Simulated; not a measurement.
# The cluster GaF₃: a spread of methods and bases

How do the results and run time of the cluster GaF₃ respond when the settings are drawn wide?

The runs use an electronic-structure code, Gaussian basis; the settings change from run to run.

### 1 The relaxed structure

An earlier PBE-D4 in a triple-zeta def2 set relaxation fixed the geometry.

4 atoms, charge 0, spin multiplicity 1.

Atoms are counted from 1 here; the program's logs count them from 0.

Bond lengths: Ga1–F2 1.746 Å, Ga1–F3 1.746 Å, Ga1–F4 1.746 Å. Angles: F2–Ga1–F3 120.0°, F2–Ga1–F4 120.0°, F3–Ga1–F4 120.0°.

### 2 r2SCANh/cc-pVTZ-DK

Set apart from the defaults: charge -1, multiplicity 2, atoms shaken by 0.03 Å, density fitting with cc-pVTZ-jkfit, the search for lower states set to light.

The input, in.yaml:

```yaml
crystal:
  periodic: [false, false, false]
  atoms:
    - {symbol: Ga, position_ang: [0.003112, -0.013696, 0.024660]}
    - {symbol: F, position_ang: [-0.487352, -1.471569, 0.682035]}
    - {symbol: F, position_ang: [0.326664, 1.412169, 1.005190]}
    - {symbol: F, position_ang: [0.158014, 0.152212, -1.728926]}
basis:
  gaussian: {orbitals: cc-pVTZ-DK, fitting: {mean_field: cc-pVTZ-jkfit}}
total_charge: -1
magnetization: {spin_polarized: true, initial_magnetization: 1}
hamiltonian: {xc: {name: r2SCANh}}
scf: {lower_state_search: light}
output: {forces: true}
```

Launch:

```sh
> dft run in.yaml --threads 4 --pin off --events-out ev --progress --plain --max-ram 3916MiB
```

Output:

```text
Functional definition: r2SCANh
  name "r2SCANh"
  cite "Bursch, Neugebauer, Ehlert & Grimme, J. Chem. Phys. 156, 134105 (2022) doi:10.1063/5.0086040"
  cite "Furness, Kaplan, Ning, Perdew & Sun, J. Phys. Chem. Lett. 11, 8208 (2020) doi:10.1021/acs.jpclett.0c02405"
  cite "Furness, Kaplan, Ning, Perdew & Sun, J. Phys. Chem. Lett. 11, 9248 (2020) doi:10.1021/acs.jpclett.0c03077"
  parent r2scan
  parameter a = 0.1
  parameter k0 = 0.174
  parameter k1 = 0.065
  parameter a1 = 4.9479
  exchange = (1 - a)*r2scan_x(k0 = k0, k1 = k1, a1 = a1) + a*exact_x
  correlation = r2scan_c
444 factors; integrals over basis functions are off by at most 8.4e-1 eV
mean field evaluation 1: about -61054.7865 eV, gradient 1.4e1 eV
mean field evaluation 2: about -61054.4806 eV, gradient 1.8e1 eV
mean field evaluation 4: about -61055.3286 eV, gradient 8.6e-1 eV
mean field evaluation 8: about -61055.3337 eV, gradient 2.8e-2 eV
mean field evaluation 16: about -61055.3337 eV, gradient 3.9e-5 eV
mean field -61055.33370779 eV, -2243.7421289696 hartree, gradient 3.9e-5 eV, S^2 0.753056; 0 other end points of the search recorded, 0 dependent functions left out
the calculation of the forces begins
reference -61055.33372469 eV, -2243.7421295908 hartree; 30, 29 occupied and 103, 104 virtual orbitals, 444 factors
Total energy: -61055.33372469 eV, -2243.7421295908 hartree
Relativity: scalar
Atom 0 at     0.003112    -0.013696     0.024660 Å, force     1.236275     2.112229    -1.147758 eV/Å
Atom 1 at    -0.487352    -1.471569     0.682035 Å, force    -1.332522    -3.468728     1.579048 eV/Å
Atom 2 at     0.326664     1.412169     1.005190 Å, force     0.128532     1.240148     0.877269 eV/Å
Atom 3 at     0.158014     0.152212    -1.728926 Å, force    -0.032285     0.116351    -1.308559 eV/Å
Dipole moment:    -0.092189    -0.061442     0.040533 e Å
```

Wall time 3.2 s (4 threads of Arm Neoverse V1, shared host).

Largest force 4.037 eV/Å, ⟨S²⟩ 0.753.

### 3 MP2/def2-mTZVP

Options: multiplicity 3, density fitting with def2-universal-jkfit, a grid of angular degree 23.

The input, in.yaml:

```yaml
crystal:
  periodic: [false, false, false]
  atoms:
    - {symbol: Ga, position_ang: [0.000123, 0.000033, 0.000164]}
    - {symbol: F, position_ang: [-0.477648, -1.524062, 0.705513]}
    - {symbol: F, position_ang: [0.359852, 1.364197, 1.028920]}
    - {symbol: F, position_ang: [0.117672, 0.159821, -1.734588]}
basis:
  gaussian: {orbitals: def2-mTZVP, fitting: {mean_field: def2-universal-jkfit}, final_grid: {core_spheres: 8, valence_spheres: 7, degree: 23}}
magnetization: {spin_polarized: true, initial_magnetization: 2}
hamiltonian: {xc: {name: HF}}
correlation: {method: mp2}
```

Same command.

Output:

```text
Functional definition: HF
  name "HF"
  cite "Fock, Z. Phys. 61, 126 (1930) doi:10.1007/BF01340294"
  parent pbe
  exchange = exact_x
  correlation = 0
497 factors; integrals over basis functions are off by at most 1.6e0 eV
mean field evaluation 1: about -60447.5849 eV, gradient 2.1e1 eV
mean field evaluation 2: about -60448.8403 eV, gradient 1.4e1 eV
mean field evaluation 4: about -60449.5367 eV, gradient 2.6e0 eV
mean field evaluation 8: about -60449.3202 eV, gradient 2.4e-1 eV
mean field evaluation 16: about -60451.4877 eV, gradient 5.2e0 eV
mean field evaluation 32: about -60450.7093 eV, gradient 5.4e0 eV
mean field evaluation 64: about -60451.6172 eV, gradient 2.9e-6 eV
mean field evaluation 96: about -60451.5240 eV, gradient 3.3e0 eV
mean field -60451.61732174 eV, -2221.5559609961 hartree, gradient 2.3e-6 eV, S^2 2.009050; 13 other end points of the search recorded, 0 dependent functions left out
12 core orbitals not correlated: weight in the atoms' cores, before any rotation towards them, 1.000 or more for the frozen orbitals, at most 0.000 for the correlated occupied ones
reference -60451.61732174 eV, -2221.5559609961 hartree; 18, 16 occupied and 63, 65 virtual orbitals, 497 factors
second order -19.80399443 eV of doubles, -0.00000000 eV of singles
Total energy: -60471.42131617 eV, -2222.2837443678 hartree
```

Run time: 4.9 s. Hardware: 4 threads of Arm Neoverse V1, shared host.

⟨S²⟩ 2.009.

### 4 r2SCAN50/x2c-TZVPPall

This run has coordinates scaled by 0.96, D3(BJ) dispersion.

The input, in.yaml:

```yaml
crystal:
  periodic: [false, false, false]
  atoms:
    - {symbol: Ga, position_ang: [0.000118, 0.000032, 0.000158]}
    - {symbol: F, position_ang: [-0.458542, -1.463099, 0.677293]}
    - {symbol: F, position_ang: [0.345458, 1.309629, 0.987764]}
    - {symbol: F, position_ang: [0.112965, 0.153428, -1.665204]}
basis:
  gaussian: {orbitals: x2c-TZVPPall}
hamiltonian: {xc: {name: r2SCAN50}, dispersion: d3bj}
output: {forces: true}
```

Launched as before.

Output:

```text
Warning: the engine holds no damping parameters fitted to this dispersion correction and functional, so the run takes those fitted to r2scan50 beside the three-body term, which d3bj leaves out (hamiltonian.dispersion, under Limitations)
Functional definition: r2SCAN50
  name "r2SCAN50"
  cite "Bursch, Neugebauer, Ehlert & Grimme, J. Chem. Phys. 156, 134105 (2022) doi:10.1063/5.0086040"
  cite "Furness, Kaplan, Ning, Perdew & Sun, J. Phys. Chem. Lett. 11, 8208 (2020) doi:10.1021/acs.jpclett.0c02405"
  cite "Furness, Kaplan, Ning, Perdew & Sun, J. Phys. Chem. Lett. 11, 9248 (2020) doi:10.1021/acs.jpclett.0c03077"
  parent r2scan
  parameter a = 0.5
  parameter k0 = 0.174
  parameter k1 = 0.065
  parameter a1 = 4.9479
  exchange = (1 - a)*r2scan_x(k0 = k0, k1 = k1, a1 = a1) + a*exact_x
  correlation = r2scan_c
975 factors; their error is unknown
mean field evaluation 1: about -61046.9935 eV, gradient 5.6e1 eV
mean field evaluation 2: about -61045.3274 eV, gradient 7.0e1 eV
mean field evaluation 4: about -61051.3344 eV, gradient 1.3e0 eV
mean field evaluation 8: about -61051.7906 eV, gradient 2.8e-1 eV
mean field -61051.79064721 eV, -2243.6119238951 hartree, gradient 1.8e-5 eV, S^2 0.000000; 0 other end points of the search recorded, 0 dependent functions left out
the calculation of the forces begins
reference -61051.79065233 eV, -2243.6119240831 hartree; 29, 29 occupied and 112, 112 virtual orbitals, 975 factors
Total energy: -61051.80361588 eV, -2243.6124004846 hartree
Relativity: scalar
Atom 0 at     0.000118     0.000032     0.000158 Å, force    -0.000395     0.000660    -0.000889 eV/Å
Atom 1 at    -0.458542    -1.463099     0.677293 Å, force    -0.218748    -0.698577     0.324286 eV/Å
Atom 2 at     0.345458     1.309629     0.987764 Å, force     0.164897     0.624359     0.471517 eV/Å
Atom 3 at     0.112965     0.153428    -1.665204 Å, force     0.054246     0.073559    -0.794914 eV/Å
Dipole moment:     0.000244     0.000089     0.000358 e Å
```

Run time: 2.2 s. Hardware: 4 threads of Arm Neoverse V1, shared host.

Largest force 0.801 eV/Å, dipole 0.00 D.

### 5 wB97M-V/def2-TZVPP

Set apart from the defaults: finite nuclei, the search for lower states set to off.

The input, in.yaml:

```yaml
crystal:
  periodic: [false, false, false]
  atoms:
    - {symbol: Ga, position_ang: [0.000123, 0.000033, 0.000164]}
    - {symbol: F, position_ang: [-0.477648, -1.524062, 0.705513]}
    - {symbol: F, position_ang: [0.359852, 1.364197, 1.028920]}
    - {symbol: F, position_ang: [0.117672, 0.159821, -1.734588]}
basis:
  gaussian: {orbitals: def2-TZVPP, nuclear_model: gaussian}
hamiltonian: {xc: {name: wB97M-V}}
scf: {lower_state_search: off}
output: {forces: true}
```

Same command.

Output:

```text
Functional definition: wB97M-V
  name "wB97M-V"
  cite "Mardirossian & Head-Gordon, J. Chem. Phys. 144, 214110 (2016) doi:10.1063/1.4952647"
  cite "Becke, J. Chem. Phys. 107, 8554 (1997) doi:10.1063/1.475007"
  cite "Vydrov & Van Voorhis, J. Chem. Phys. 133, 244103 (2010) doi:10.1063/1.3521275"
  # Of w^i u^j: cxij and so on, Table III.
  parameter omega = 0.3/bohr
  parameter cx = 0.15
  parameter cx01 = 1.007
  parameter cx10 = 0.259
  parameter css00 = 0.443
  parameter css04 = -1.437
  parameter css10 = -4.535
  parameter css20 = -3.390
  parameter css43 = 4.278
  parameter cos00 = 1.000
  parameter cos10 = 1.358
  parameter cos20 = 2.924
  parameter cos21 = -8.812
  parameter cos60 = -1.390
  parameter cos61 = 9.142
  parameter b = 6.0
  parameter c = 0.01
  gx(w, u) = 1 - cx + cx01*u + cx10*w
  gss(w, u) = css00 + css04*u^4 + css10*w + css20*w^2 + css43*w^4*u^3
  gos(w, u) = cos00 + cos10*w + (cos20 + cos21*u)*w^2 + (cos60 + cos61*u)*w^6
  exchange = spin_sum(e_x_unif_sr(omega)*gx(b97_w, b97_u_x)) + cx*exact_x_sr(omega) + exact_x_lr(omega)
  correlation = spin_sum(e_c_pw_mod_same_spin*gss(b97_w, b97_u_same))
      + integral(e_c_pw_mod_opposite_spin*gos(b97_w_opposite, b97_u_opposite)) + vv10(b, c)
these checks for a lower state are left out or cut short: stability, starts, cluster_reference, orbital_swaps, neighbouring_geometries, increment
871 factors; their error is unknown
162 factors; integrals over basis functions are off by at most 5.9e-6 eV
mean field evaluation 1: about -60525.4218 eV, gradient 5.9e1 eV
mean field evaluation 2: about -60522.8853 eV, gradient 8.0e1 eV
mean field evaluation 4: about -60530.5766 eV, gradient 1.3e0 eV
mean field evaluation 8: about -60530.7083 eV, gradient 1.4e-2 eV
mean field evaluation 16: about -60530.7083 eV, gradient 7.3e-6 eV
mean field -60530.70832997 eV, -2224.4625019387 hartree, gradient 2.4e-6 eV, S^2 0.000000; 0 other end points of the search recorded, 0 dependent functions left out
the calculation of the forces begins
reference -60530.70836781 eV, -2224.4625033294 hartree; 29, 29 occupied and 112, 112 virtual orbitals, 871 factors
Total energy: -60530.70836781 eV, -2224.4625033294 hartree
Atom 0 at     0.000123     0.000033     0.000164 Å, force    -0.000799     0.000095    -0.001104 eV/Å
Atom 1 at    -0.477648    -1.524062     0.705513 Å, force     0.152843     0.486918    -0.224497 eV/Å
Atom 2 at     0.359852     1.364197     1.028920 Å, force    -0.114837    -0.436315    -0.328527 eV/Å
Atom 3 at     0.117672     0.159821    -1.734588 Å, force    -0.037208    -0.050698     0.554128 eV/Å
Dipole moment:     0.000236     0.000083     0.000355 e Å
Checks for a lower state left out: stability, starts, cluster_reference, orbital_swaps, neighbouring_geometries, increment
```

It took 2.4 s on 4 threads of Arm Neoverse V1, shared host.

Largest force 0.558 eV/Å, dipole 0.00 D.

### 6 All runs side by side

| level | charge | multiplicity | geometry | functions | energy (eV) | time |
| --- | --- | --- | --- | --- | --- | --- |
| r2SCANh/cc-pVTZ-DK | -1 | 2 | shaken | 133 | -61055.334 | 3.2 s |
| MP2/def2-mTZVP | 0 | 3 | relaxed | 93 | -60471.421 | 4.9 s |
| r2SCAN50/x2c-TZVPPall | 0 | 1 | scaled | 141 | -61051.804 | 2.2 s |
| wB97M-V/def2-TZVPP | 0 | 1 | relaxed | 141 | -60530.708 | 2.4 s |

### 7 What came out

```
quantity                         value
    runs                             4
quickest  r2SCAN50/x2c-TZVPPall, 2.2 s
 slowest         MP2/def2-mTZVP, 4.9 s
```

In words: The runs differ in state or geometry as well as level, so their energies can't be set against each other. Run time spans a factor of 2, from r2SCAN50/x2c-TZVPPall to MP2/def2-mTZVP. The jobs differ in tasks and options as well as level. 
